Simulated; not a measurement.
# MgNH (triplet): r2SCAN, PBE0 over a scan of the distance N1–Mg2, 6-31G, part 2 of 3

Gaussian basis; 6-31G, all electrons in the functionals. The steps go on from the part before.

### Step 13. PBE0, 1.535 Å

in.yaml reads:

```yaml
crystal:
  periodic: [false, false, false]
  atoms:
    - {symbol: N, position_ang: [0.000000, 0.000000, 0.174667]}
    - {symbol: Mg, position_ang: [0.000000, 0.000000, -1.360333]}
    - {symbol: H, position_ang: [0.000000, 0.000000, 1.185667]}
basis:
  gaussian: {orbitals: 6-31G}
magnetization: {spin_polarized: true, initial_magnetization: 2}
hamiltonian: {xc: {name: PBE0}}
output: {forces: true, orbitals: {seedname: orbitals}}
```

On the command line:

```bash
> dft run in.yaml --threads 1 --pin off --events-out ev --progress --plain --max-ram 2393MiB
```

Output:

```text
Functional definition: PBE0
  name "PBE0"
  cite "Adamo & Barone, J. Chem. Phys. 110, 6158 (1999) doi:10.1063/1.478522"
  cite "Perdew, Burke & Ernzerhof, Phys. Rev. Lett. 77, 3865 (1996) doi:10.1103/PhysRevLett.77.3865"
  parent pbe
  parameter a = 0.25
  parameter kappa = 0.804
  parameter beta = 0.06672455060314922
  exchange = (1 - a)*pbe_x(kappa = kappa, mu = beta*pi^2/3) + a*exact_x
  correlation = pbe_c(beta = beta)
301 factors; integrals over basis functions are off by at most 2.4e-4 eV
mean field evaluation 1: about -6936.2213 eV, gradient 3.0e1 eV
mean field evaluation 2: about -6923.9025 eV, gradient 5.4e1 eV
mean field evaluation 4: about -6940.6777 eV, gradient 2.5e-1 eV
mean field evaluation 8: about -6940.6864 eV, gradient 1.2e-2 eV
mean field evaluation 16: about -6940.6864 eV, gradient 1.4e-5 eV
mean field -6940.68640957 eV, -255.0655209856 hartree, gradient 1.4e-5 eV, S^2 2.001342; 0 other end points of the search recorded, 0 dependent functions left out
the calculation of the forces begins
reference -6940.68643605 eV, -255.0655219584 hartree; 11, 9 occupied and 13, 15 virtual orbitals, 301 factors
Total energy: -6940.68643605 eV, -255.0655219584 hartree
Atom 0 at     0.000000     0.000000     0.174667 Å, force     0.000000    -0.000000    13.930382 eV/Å
Atom 1 at     0.000000     0.000000    -1.360333 Å, force    -0.000000     0.000000   -13.959706 eV/Å
Atom 2 at     0.000000     0.000000     1.185667 Å, force    -0.000000     0.000000     0.029324 eV/Å
Dipole moment:     0.000000    -0.000000     0.068255 e Å
```

It took 0.78 s on 1 thread of Arm Neoverse V2, shared host.

From the report: ⟨S²⟩ of the determinant 2.001 (pure triplet: 2.00).

Orbitals, density, ELF and potential are computed afterwards from the orbital file.

Frontier orbitals at PBE0/6-31G (alpha spin), with the share of their density that lies nearest to each atom:

```tsv
orbital	energy (eV)	lies on
HOMO-1	-7.22	N1 83 %; H3 9 %; Mg2 9 %
HOMO	-4.87	Mg2 94 %
LUMO	-0.22	Mg2 79 %; N1 18 %
```

ELF in a plane through or near 3 of the atoms.

Ten even steps from ' ' (0.00) to '@' (1.00):
```
          ........                                      
    ..::--==++++--..                                    
  ..--++##%%%%##++::                                    
..--**%%@@@@@@%%++::                                    
..++##@@@@@@@@%%++..    ......                          
==##@@@@@@@@@@++::    ..::----::....                    
**%%@@@@@@@@++..      ..++++++--::::----::..            
##@@@@@@@@##..  ::--..  **##**++++**%%%%##==            
%%@@@@@@@@==  ::##%%++..####==++##@@@@@@@@**::          
%%@@@@@@@@--  ++######..##++..==%%@@@@@@@@##--          
%%@@@@@@@@--  ++##++##..##**::==%%@@@@@@@@##--          
%%@@@@@@@@==  ::##%%++..####--++##@@@@@@@@**::          
##@@@@@@@@##..  ::--....**##**++++**##%%**==..          
**%%@@@@@@@@++..      ..++++++--::::----::..            
==##@@@@@@@@%%++::    ..::----::....                    
..++##@@@@@@@@%%++..      ....                          
..--**%%@@@@@@%%++::                                    
  ..--++##%%%%##++::                                    
      ::--==++++--..                                    
          ........                                      
```
The map spans 7.9 Å across and 5.2 Å up, centred on the molecule. Atoms in the plane (x, y in Å): N1 (0.2, 0.0), Mg2 (-1.4, 0.0), H3 (1.2, 0.0).

On the surface of density 0.002 e/bohr³ the electrostatic potential runs from -1.00 V near N1 to 2.17 V near Mg2.

The spin density lies nearest to Mg2 49 %; N1 46 %.

### Step 14. PBE0, 1.655 Å

in.yaml reads:

```yaml
crystal:
  periodic: [false, false, false]
  atoms:
    - {symbol: N, position_ang: [0.000000, 0.000000, 0.214667]}
    - {symbol: Mg, position_ang: [0.000000, 0.000000, -1.440333]}
    - {symbol: H, position_ang: [0.000000, 0.000000, 1.225667]}
basis:
  gaussian: {orbitals: 6-31G}
magnetization: {spin_polarized: true, initial_magnetization: 2}
hamiltonian: {xc: {name: PBE0}}
output: {orbitals: {seedname: orbitals}}
```

The command is unchanged.

Output, shortened:

```text
Functional definition: PBE0
  name "PBE0"
  cite "Adamo & Barone, J. Chem. Phys. 110, 6158 (1999) doi:10.1063/1.478522"
  cite "Perdew, Burke & Ernzerhof, Phys. Rev. Lett. 77, 3865 (1996) doi:10.1103/PhysRevLett.77.3865"
  parent pbe
[...]
301 factors; integrals over basis functions are off by at most 2.5e-4 eV
[...]
mean field -6941.89126812 eV, -255.1097987206 hartree, gradient 5.1e-5 eV, S^2 2.001476; 0 other end points of the search recorded, 0 dependent functions left out
reference -6941.89129473 eV, -255.1097996984 hartree; 11, 9 occupied and 13, 15 virtual orbitals, 301 factors
Total energy: -6941.89129473 eV, -255.1097996984 hartree
```

Run time: 0.6 s. Hardware: 1 thread of Arm Neoverse V2, shared host.

From the report: ⟨S²⟩ of the determinant 2.001 (pure triplet: 2.00).

The fields below are evaluated on a grid from the run's orbitals.

Frontier orbitals at PBE0/6-31G (alpha spin), with the share of their density that lies nearest to each atom:

```tsv
orbital	energy (eV)	lies on
HOMO	-5.02	Mg2 94 %
LUMO	-0.31	Mg2 79 %; N1 19 %
```

ELF in a plane through or near 3 of the atoms.

Ten even steps from ' ' (0.00) to '@' (1.00):
```
          ........                                      
      ::--==++==--..                                    
  ..--++####%%##++::                                    
  --**%%@@@@@@%%**::                                    
..==##%%@@@@@@%%++::      ....                          
--##@@@@@@@@@@++::    ..::----::....                    
++%%@@@@@@@@++..      ..==++++--::::----::..            
##@@@@@@@@##..  ::--..  ++##**++++##%%%%**--            
%%@@@@@@@@==  ::##%%**  **##==++%%@@@@@@@@**..          
%%@@@@@@@@--  ++######..++**==::@@@@@@@@@@##::          
%%@@@@@@@@--  ++##**##..++****::@@@@@@@@@@##::          
%%@@@@@@@@==  ::##%%**  **##--++%%@@@@@@@@**..          
##@@@@@@@@##..  ::--..  ++##**++++**%%%%**--            
++%%@@@@@@@@++..      ..==++++--::------::..            
--##@@@@@@@@%%++::    ..::----::....                    
..==##@@@@@@@@%%++::      ....                          
  --**%%@@@@@@%%**::                                    
  ..--++####%%##++::                                    
      ..--==++==--..                                    
          ........                                      
```
The map spans 8.1 Å across and 5.2 Å up, centred on the molecule. Atoms in the plane (x, y in Å): N1 (0.2, 0.0), Mg2 (-1.4, 0.0), H3 (1.2, 0.0).

On the surface of density 0.002 e/bohr³ the electrostatic potential runs from -1.14 V near N1 to 2.27 V near Mg2.

The spin density lies nearest to N1 49 %; Mg2 48 %.

### Step 15. PBE0, 1.882 Å

in.yaml reads:

```yaml
crystal:
  periodic: [false, false, false]
  atoms:
    - {symbol: N, position_ang: [0.000000, 0.000000, 0.290233]}
    - {symbol: Mg, position_ang: [0.000000, 0.000000, -1.591467]}
    - {symbol: H, position_ang: [0.000000, 0.000000, 1.301233]}
basis:
  gaussian: {orbitals: 6-31G}
magnetization: {spin_polarized: true, initial_magnetization: 2}
hamiltonian: {xc: {name: PBE0}}
output: {forces: true, orbitals: {seedname: orbitals}}
```

Same command.

Output:

```text
Functional definition: PBE0
  name "PBE0"
  cite "Adamo & Barone, J. Chem. Phys. 110, 6158 (1999) doi:10.1063/1.478522"
  cite "Perdew, Burke & Ernzerhof, Phys. Rev. Lett. 77, 3865 (1996) doi:10.1103/PhysRevLett.77.3865"
  parent pbe
  parameter a = 0.25
  parameter kappa = 0.804
  parameter beta = 0.06672455060314922
  exchange = (1 - a)*pbe_x(kappa = kappa, mu = beta*pi^2/3) + a*exact_x
  correlation = pbe_c(beta = beta)
296 factors; integrals over basis functions are off by at most 2.7e-4 eV
mean field evaluation 1: about -6938.3058 eV, gradient 2.9e1 eV
mean field evaluation 2: about -6906.8640 eV, gradient 6.6e1 eV
mean field evaluation 4: about -6942.5165 eV, gradient 6.7e-1 eV
mean field evaluation 8: about -6942.5385 eV, gradient 1.4e-2 eV
mean field evaluation 16: about -6942.5385 eV, gradient 7.2e-5 eV
mean field -6942.53848824 eV, -255.1335836211 hartree, gradient 7.2e-5 eV, S^2 2.001894; 0 other end points of the search recorded, 0 dependent functions left out
the calculation of the forces begins
reference -6942.53851476 eV, -255.1335845959 hartree; 11, 9 occupied and 13, 15 virtual orbitals, 296 factors
Total energy: -6942.53851476 eV, -255.1335845959 hartree
Atom 0 at     0.000000     0.000000     0.290233 Å, force    -0.000000    -0.000000    -0.144187 eV/Å
Atom 1 at     0.000000     0.000000    -1.591467 Å, force     0.000000     0.000000    -0.057723 eV/Å
Atom 2 at     0.000000     0.000000     1.301233 Å, force     0.000000     0.000000     0.201910 eV/Å
Dipole moment:     0.000000     0.000000    -0.133784 e Å
```

Run time: 0.81 s. Hardware: 1 thread of Arm Neoverse V2, shared host.

From the report: ⟨S²⟩ of the determinant 2.002 (pure triplet: 2.00).

### Step 16. PBE0, 2.084 Å

in.yaml reads:

```yaml
crystal:
  periodic: [false, false, false]
  atoms:
    - {symbol: N, position_ang: [0.000000, 0.000000, 0.357667]}
    - {symbol: Mg, position_ang: [0.000000, 0.000000, -1.726333]}
    - {symbol: H, position_ang: [0.000000, 0.000000, 1.368667]}
basis:
  gaussian: {orbitals: 6-31G}
magnetization: {spin_polarized: true, initial_magnetization: 2}
hamiltonian: {xc: {name: PBE0}}
output: {orbitals: {seedname: orbitals}}
```

Same command.

Output, shortened:

```text
Functional definition: PBE0
  name "PBE0"
  cite "Adamo & Barone, J. Chem. Phys. 110, 6158 (1999) doi:10.1063/1.478522"
  cite "Perdew, Burke & Ernzerhof, Phys. Rev. Lett. 77, 3865 (1996) doi:10.1103/PhysRevLett.77.3865"
  parent pbe
[...]
296 factors; integrals over basis functions are off by at most 2.8e-4 eV
[...]
mean field -6942.28489497 eV, -255.1242642404 hartree, gradient 4.2e-6 eV, S^2 2.002515; 1 other end points of the search recorded, 0 dependent functions left out
reference -6942.28492119 eV, -255.1242652041 hartree; 11, 9 occupied and 13, 15 virtual orbitals, 296 factors
Total energy: -6942.28492119 eV, -255.1242652041 hartree
```

Run time: 0.78 s. Hardware: 1 thread of Arm Neoverse V2, shared host.

From the report: ⟨S²⟩ of the determinant 2.003 (pure triplet: 2.00).

From 1.882 Å: +0.254 eV.

### Step 17. PBE0, 2.297 Å

in.yaml reads:

```yaml
crystal:
  periodic: [false, false, false]
  atoms:
    - {symbol: N, position_ang: [0.000000, 0.000000, 0.428667]}
    - {symbol: Mg, position_ang: [0.000000, 0.000000, -1.868333]}
    - {symbol: H, position_ang: [0.000000, 0.000000, 1.439667]}
basis:
  gaussian: {orbitals: 6-31G}
magnetization: {spin_polarized: true, initial_magnetization: 2}
hamiltonian: {xc: {name: PBE0}}
output: {orbitals: {seedname: orbitals}}
```

Launched as before.

Output, shortened:

```text
Functional definition: PBE0
  name "PBE0"
  cite "Adamo & Barone, J. Chem. Phys. 110, 6158 (1999) doi:10.1063/1.478522"
  cite "Perdew, Burke & Ernzerhof, Phys. Rev. Lett. 77, 3865 (1996) doi:10.1103/PhysRevLett.77.3865"
  parent pbe
[...]
296 factors; integrals over basis functions are off by at most 3.0e-4 eV
[...]
mean field -6941.70986291 eV, -255.1031322020 hartree, gradient 2.5e-6 eV, S^2 2.003591; 5 other end points of the search recorded, 0 dependent functions left out
reference -6941.70988878 eV, -255.1031331529 hartree; 11, 9 occupied and 13, 15 virtual orbitals, 296 factors
Total energy: -6941.70988878 eV, -255.1031331529 hartree
```

Run time: 2.3 s. Hardware: 1 thread of Arm Neoverse V2, shared host.

From the report: ⟨S²⟩ of the determinant 2.004 (pure triplet: 2.00).

From 1.882 Å: +0.829 eV.

### Step 18. PBE0, 2.648 Å

in.yaml reads:

```yaml
crystal:
  periodic: [false, false, false]
  atoms:
    - {symbol: N, position_ang: [0.000000, 0.000000, 0.545667]}
    - {symbol: Mg, position_ang: [0.000000, 0.000000, -2.102333]}
    - {symbol: H, position_ang: [0.000000, 0.000000, 1.556667]}
basis:
  gaussian: {orbitals: 6-31G}
magnetization: {spin_polarized: true, initial_magnetization: 2}
hamiltonian: {xc: {name: PBE0}}
output: {forces: true, orbitals: {seedname: orbitals}}
```

Same command.

Output, shortened:

```text
Functional definition: PBE0
  name "PBE0"
  cite "Adamo & Barone, J. Chem. Phys. 110, 6158 (1999) doi:10.1063/1.478522"
  cite "Perdew, Burke & Ernzerhof, Phys. Rev. Lett. 77, 3865 (1996) doi:10.1103/PhysRevLett.77.3865"
  parent pbe
[...]
296 factors; integrals over basis functions are off by at most 3.4e-4 eV
[...]
mean field -6941.32233823 eV, -255.0888909328 hartree, gradient 5.5e-6 eV, S^2 2.026401; 12 other end points of the search recorded, 0 dependent functions left out
[...]
WARN: the results are in doubt because the forces break the atoms' symmetry
Total energy: -6941.32236254 eV, -255.0888918262 hartree
Atom 0 at     0.000000     0.000000     0.545667 Å, force    -0.364880     0.543613    -1.652848 eV/Å
Atom 1 at     0.000000     0.000000    -2.102333 Å, force     0.100818    -0.150203     0.054117 eV/Å
Atom 2 at     0.000000     0.000000     1.556667 Å, force     0.264062    -0.393410     1.598731 eV/Å
Dipole moment:    -0.041107     0.061243     0.737166 e Å
In doubt: the forces break the atoms' symmetry
```

Wall time 3.7 s (1 thread of Arm Neoverse V2, shared host).

From the report: ⟨S²⟩ of the determinant 2.026 (pure triplet: 2.00). The program marks this result as in doubt; its last lines say why.

From 1.882 Å: +1.216 eV.

### Step 19. PBE0, 2.984 Å

in.yaml reads:

```yaml
crystal:
  periodic: [false, false, false]
  atoms:
    - {symbol: N, position_ang: [0.000000, 0.000000, 0.657667]}
    - {symbol: Mg, position_ang: [0.000000, 0.000000, -2.326333]}
    - {symbol: H, position_ang: [0.000000, 0.000000, 1.668667]}
basis:
  gaussian: {orbitals: 6-31G}
magnetization: {spin_polarized: true, initial_magnetization: 2}
hamiltonian: {xc: {name: PBE0}}
output: {forces: true, orbitals: {seedname: orbitals}}
```

Same command.

Output:

```text
Functional definition: PBE0
  name "PBE0"
  cite "Adamo & Barone, J. Chem. Phys. 110, 6158 (1999) doi:10.1063/1.478522"
  cite "Perdew, Burke & Ernzerhof, Phys. Rev. Lett. 77, 3865 (1996) doi:10.1103/PhysRevLett.77.3865"
  parent pbe
  parameter a = 0.25
  parameter kappa = 0.804
  parameter beta = 0.06672455060314922
  exchange = (1 - a)*pbe_x(kappa = kappa, mu = beta*pi^2/3) + a*exact_x
  correlation = pbe_c(beta = beta)
296 factors; integrals over basis functions are off by at most 3.7e-4 eV
mean field evaluation 1: about -6933.8305 eV, gradient 3.1e1 eV
mean field evaluation 2: about -6839.4930 eV, gradient 8.6e1 eV
mean field evaluation 4: about -6934.0441 eV, gradient 2.9e1 eV
mean field evaluation 8: about -6941.3517 eV, gradient 4.7e-1 eV
mean field evaluation 16: about -6941.3587 eV, gradient 1.5e-3 eV
mean field evaluation 32: about -6939.7245 eV, gradient 5.8e-2 eV
mean field evaluation 64: about -6941.1660 eV, gradient 1.9e0 eV
mean field -6941.35870407 eV, -255.0902273527 hartree, gradient 1.4e-5 eV, S^2 2.006299; 6 other end points of the search recorded, 0 dependent functions left out
the calculation of the forces begins
reference -6941.35872677 eV, -255.0902281870 hartree; 11, 9 occupied and 13, 15 virtual orbitals, 296 factors
Total energy: -6941.35872677 eV, -255.0902281870 hartree
Atom 0 at     0.000000     0.000000     0.657667 Å, force    -0.000000     0.000000    -1.671746 eV/Å
Atom 1 at     0.000000     0.000000    -2.326333 Å, force     0.000000    -0.000000    -0.065544 eV/Å
Atom 2 at     0.000000     0.000000     1.668667 Å, force     0.000000    -0.000000     1.737290 eV/Å
Dipole moment:     0.000000     0.000000     0.769721 e Å
```

Run time: 2.1 s. Hardware: 1 thread of Arm Neoverse V2, shared host.

From the report: ⟨S²⟩ of the determinant 2.006 (pure triplet: 2.00).

From 1.882 Å: +1.180 eV.

### Step 20. PBE0, 3.548 Å

in.yaml reads:

```yaml
crystal:
  periodic: [false, false, false]
  atoms:
    - {symbol: N, position_ang: [0.000000, 0.000000, 0.845667]}
    - {symbol: Mg, position_ang: [0.000000, 0.000000, -2.702333]}
    - {symbol: H, position_ang: [0.000000, 0.000000, 1.856667]}
basis:
  gaussian: {orbitals: 6-31G}
magnetization: {spin_polarized: true, initial_magnetization: 2}
hamiltonian: {xc: {name: PBE0}}
output: {forces: true, orbitals: {seedname: orbitals}}
```

Launched as before.

Output:

```text
Functional definition: PBE0
  name "PBE0"
  cite "Adamo & Barone, J. Chem. Phys. 110, 6158 (1999) doi:10.1063/1.478522"
  cite "Perdew, Burke & Ernzerhof, Phys. Rev. Lett. 77, 3865 (1996) doi:10.1103/PhysRevLett.77.3865"
  parent pbe
  parameter a = 0.25
  parameter kappa = 0.804
  parameter beta = 0.06672455060314922
  exchange = (1 - a)*pbe_x(kappa = kappa, mu = beta*pi^2/3) + a*exact_x
  correlation = pbe_c(beta = beta)
296 factors; integrals over basis functions are off by at most 3.8e-4 eV
mean field evaluation 1: about -6932.2858 eV, gradient 3.2e1 eV
mean field evaluation 2: about -6792.3182 eV, gradient 7.0e1 eV
mean field evaluation 4: about -6920.5326 eV, gradient 4.0e1 eV
mean field evaluation 8: about -6938.4022 eV, gradient 1.8e1 eV
mean field evaluation 16: about -6941.3668 eV, gradient 2.4e-5 eV
mean field evaluation 32: about -6940.8454 eV, gradient 4.1e0 eV
mean field -6941.36680599 eV, -255.0905250926 hartree, gradient 2.4e-5 eV, S^2 2.005057; 3 other end points of the search recorded, 0 dependent functions left out
the calculation of the forces begins
reference -6941.36682955 eV, -255.0905259587 hartree; 11, 9 occupied and 13, 15 virtual orbitals, 296 factors
Total energy: -6941.36682955 eV, -255.0905259587 hartree
Atom 0 at     0.000000     0.000000     0.845667 Å, force     0.000000     0.000000    -1.762522 eV/Å
Atom 1 at     0.000000     0.000000    -2.702333 Å, force    -0.000000    -0.000000     0.014568 eV/Å
Atom 2 at     0.000000     0.000000     1.856667 Å, force    -0.000000    -0.000000     1.747954 eV/Å
Dipole moment:     0.000000    -0.000000     0.608156 e Å
```

Run time: 1.6 s. Hardware: 1 thread of Arm Neoverse V2, shared host.

From the report: ⟨S²⟩ of the determinant 2.005 (pure triplet: 2.00).

From 1.882 Å: +1.172 eV.

[end of part 2 of 3]
